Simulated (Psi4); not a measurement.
**CCl3F (trichlorofluoromethane) at HSE06/6-31G(d) (spherical functions)**

What is the vertical singlet–triplet gap of CCl3F (trichlorofluoromethane) at HSE06/6-31G* (spherical functions)? 

The calculation is run with Psi4 1.11.

**Measured values to compare with.**

From NIST CCCBDB, for the gas: dipole moment 0.45 D.

How close the calculation comes is told below.

## 1. Starting point

CCl3F: 5 atoms, total charge 0, spin state singlet. As SMILES, `FC(Cl)(Cl)Cl`. The coordinates come from a PBE0-D4/def2-TZVP relaxation.

Bond lengths: F1–C2 1.333 Å, C2–Cl3 1.760 Å, C2–Cl4 1.760 Å, C2–Cl5 1.760 Å. Angles: F1–C2–Cl3 108.5°, F1–C2–Cl4 108.5°, F1–C2–Cl5 108.5°, Cl3–C2–Cl4 110.4°, Cl3–C2–Cl5 110.4°, Cl4–C2–Cl5 110.4°.

## 2. Energy and forces at HSE06/6-31G(d) (spherical functions)

calc.in reads:

```
memory 2200 MB

molecule {
  0 1
  F      0.911880    -0.820730     0.677360
  C      0.044670    -0.040210     0.033190
  Cl    -1.384510     0.157610     1.040990
  Cl    -0.379970    -0.814480    -1.489160
  Cl     0.807920     1.517810    -0.262390
  symmetry c1
}

set {
  puream true
  e_convergence 1e-09
  d_convergence 1e-08
  scf_type pk
  dft_radial_points 99
  dft_spherical_points 590
}

e_tot = gradient("hse06/6-31G*")
print_variables()
```

Command:

```bash
$ psi4 calc.in calc.out -n 1
```

calc.out:

```text
[...]
  Running in c1 symmetry.
[...]
  Nuclear repulsion =  368.460948749158433
[...]
  Multiplicity = 1
[...]
  Nalpha       = 33
  Nbeta        = 33
[...]
    Number of basis functions: 82
[...]
   @RKS iter   1: -1517.89508728200894    1.39237e-01   3.83624e-03 ADIIS/DIIS
[...]
   @RKS iter  10: -1517.93723028391810   -4.77485e-12   3.17313e-09 DIIS
[...]
    Orbital Energies [Eh]
    ---------------------
    Doubly Occupied:
       1A   -101.724165     2A   -101.724164     3A   -101.724137
       4A    -24.827122     5A    -10.486014     6A     -9.550050
       7A     -9.550048     8A     -9.549985     9A     -7.284122
      10A     -7.284098    11A     -7.284096    12A     -7.273104
      13A     -7.273102    14A     -7.273090    15A     -7.273006
      16A     -7.273003    17A     -7.273001    18A     -1.305237
      19A     -0.966296    20A     -0.872345    21A     -0.872343
      22A     -0.673467    23A     -0.565273    24A     -0.551672
      25A     -0.551671    26A     -0.432473    27A     -0.432473
      28A     -0.376072    29A     -0.364590    30A     -0.364589
      31A     -0.334084    32A     -0.334082    33A     -0.319727
[...]
  @RKS Final Energy: -1517.93723028391810
   => Energetics <=
    Nuclear Repulsion Energy =            368.4609487491584332
    One-Electron Energy =               -2830.2122579204624344
    Two-Electron Energy =                1020.5166633211123326
    DFT Exchange-Correlation Energy =     -76.7025844337263010
    Empirical Dispersion Energy =           0.0000000000000000
    VV10 Nonlocal Energy =                  0.0000000000000000
    Total Energy =                      -1517.9372302839178701
[...]
 Multipole Moments:
 ------------------------------------------------------------------------------------
     Multipole            Electronic (a.u.)      Nuclear  (a.u.)        Total (a.u.)
 ------------------------------------------------------------------------------------
 L = 1.  Multiply by 2.5417464519 to convert [e a0] to [Debye]
 Dipole X            :          0.3488113           -0.4077951           -0.0589839
 Dipole Y            :         -0.3139472            0.3670308            0.0530836
 Dipole Z            :          0.2591230           -0.3029148           -0.0437918
 Magnitude           :                                                    0.0906349
[...]
  -Total Gradient:
     Atom            X                  Y                   Z
    ------   -----------------  -----------------  -----------------
       1       -0.000965721242     0.000871351420    -0.000721652858
       2       -0.000257752604     0.000229965471    -0.000182836431
       3        0.004073292122     0.000076630600    -0.004090328835
       4        0.000620410845     0.003422005967     0.004612401071
       5       -0.003468760262    -0.004605344408     0.000392306364
[...]
```

Wall time 74 s (1 thread of Intel Xeon at 2.50GHz (Skylake/Cascade Lake), shared host); peak memory 0.85 GiB.

## 3. The triplet, same level

ccl3f.py reads:

```python
import psi4

psi4.set_memory('2200 MB')
psi4.set_num_threads(1)
psi4.core.set_output_file('output.dat', False)

geom = psi4.geometry("""
0 3
F
C 1 1.332749
Cl 2 1.759929 1 108.50915
Cl 2 1.759933 1 108.50818 3 -120.00052
Cl 2 1.759927 1 108.50825 4 -119.99894
symmetry c1
no_reorient
no_com
""")

options = {'basis': '6-31G*', 'reference': 'uks', 'puream': True, 'e_convergence': 1e-09, 'd_convergence': 1e-08, 'scf_type': 'pk', 'dft_radial_points': 99, 'dft_spherical_points': 590, 'maxiter': 100}
psi4.set_options(options)

e = psi4.gradient('HSE06')
print('gradient / Eh bohr^-1')
print(e.np.round(6))
for k, v in sorted(psi4.core.scalar_variables().items()):
    print(f'{k:45s} {v:18.10f}')
```

Command:

```bash
$ python ccl3f.py
```

output.dat (excerpt; [...] marks lines left out):

```text
[...]
  Running in c1 symmetry.
[...]
  Nuclear repulsion =  368.460924782533255
[...]
  Multiplicity = 3
[...]
  Nalpha       = 34
  Nbeta        = 32
[...]
    Number of basis functions: 82
[...]
   @UKS iter   1: -1517.69235053270313    3.41973e-01   3.07590e-03 DIIS/ADIIS
[...]
   @UKS iter  14: -1517.71985073826386    2.27374e-13   5.40610e-09 DIIS
[...]
   @S^2 Observed:                2.004914882E+00
[...]
  @UKS Final Energy: -1517.71985073826386
   => Energetics <=
    Nuclear Repulsion Energy =            368.4609247825332545
    One-Electron Energy =               -2829.7491577056907772
    Two-Electron Energy =                1020.2735458305028260
    DFT Exchange-Correlation Energy =     -76.7051636456091614
    Empirical Dispersion Energy =           0.0000000000000000
    VV10 Nonlocal Energy =                  0.0000000000000000
    Total Energy =                      -1517.7198507382638581
[...]
 Multipole Moments:
 ------------------------------------------------------------------------------------
     Multipole            Electronic (a.u.)      Nuclear  (a.u.)        Total (a.u.)
 ------------------------------------------------------------------------------------
 L = 1.  Multiply by 2.5417464519 to convert [e a0] to [Debye]
 Dipole X            :          0.0000063           -0.0000002            0.0000061
 Dipole Y            :          0.0000242            0.0000012            0.0000254
 Dipole Z            :         -0.5857163            0.6267104            0.0409940
 Magnitude           :                                                    0.0409940
[...]
  -Total Gradient:
     Atom            X                  Y                   Z
    ------   -----------------  -----------------  -----------------
       1       -0.000000042669     0.000003416324     0.003333937426
       2       -0.000004365570     0.000000894017     0.050007282613
       3        0.000000407986     0.068361560010    -0.017784217571
       4        0.059209477927    -0.034185675477    -0.017787087274
       5       -0.059207268167    -0.034184933184    -0.017786456688
[...]
```

On the terminal:

```text
gradient / Eh bohr^-1
[[-0.0000e+00  3.0000e-06  3.3340e-03]
 [-4.0000e-06  1.0000e-06  5.0007e-02]
 [ 0.0000e+00  6.8362e-02 -1.7784e-02]
 [ 5.9209e-02 -3.4186e-02 -1.7787e-02]
 [-5.9207e-02 -3.4185e-02 -1.7786e-02]]
CURRENT ENERGY                                  -1517.7198507383
CURRENT REFERENCE ENERGY                        -1517.7198507383
DD SOLVATION ENERGY                                 0.0000000000
DFT FUNCTIONAL TOTAL ENERGY                     -1517.7198507383
DFT TOTAL ENERGY                                -1517.7198507383
DFT VV10 ENERGY                                     0.0000000000
DFT XC ENERGY                                     -76.7051636456
GRID ELECTRONS ALPHA                               34.0000000653
GRID ELECTRONS BETA                                32.0000000608
GRID ELECTRONS TOTAL                               66.0000001261
NUCLEAR REPULSION ENERGY                          368.4609247825
ONE-ELECTRON ENERGY                             -2829.7491577057
PCM POLARIZATION ENERGY                             0.0000000000
PE ENERGY                                           0.0000000000
SCF ITERATION ENERGY                            -1517.7198507383
SCF ITERATIONS                                     14.0000000000
SCF TOTAL ENERGY                                -1517.7198507383
TWO-ELECTRON ENERGY                              1020.2735458305
XC GRID RADIAL POINTS                              99.0000000000
XC GRID SPHERICAL POINTS                          590.0000000000
XC GRID TOTAL POINTS                           266432.0000000000
```

It took 1.7 min on 1 thread of Intel Xeon at 2.50GHz (Skylake/Cascade Lake), shared host; peak memory 0.86 GiB.

## 4. Results

At HSE06/6-31G* (spherical functions):

| quantity | value |
| --- | --- |
| singlet: total energy | -1517.93723 Eh |
| singlet: dipole moment | 0.23 D |
| singlet: HOMO energy | -8.70 eV |
| singlet: LUMO energy | -1.57 eV |
| singlet: HOMO–LUMO gap | 7.13 eV |
| singlet: largest force on an atom | 0.297 eV/Å |
| triplet: total energy | -1517.71985 Eh |
| triplet: dipole moment | 0.10 D |
| triplet: HOMO energy (highest over α and β) | -2.89 eV |
| triplet: ⟨S²⟩ | 2.005 |
| triplet: largest force on an atom | 3.633 eV/Å |
| vertical energy of the triplet above the singlet | 5.915 eV |

At this shape the triplet lies 5.92 eV (136 kcal/mol) above the singlet. The largest force (singlet) is 0.30 eV/Å: the shape isn't a stationary point for this species at this level. At HSE06/6-31G*: Experiment gives 0.45 D for the dipole moment (NIST CCCBDB), so the computed value is 0.22 D (49 %) too low.
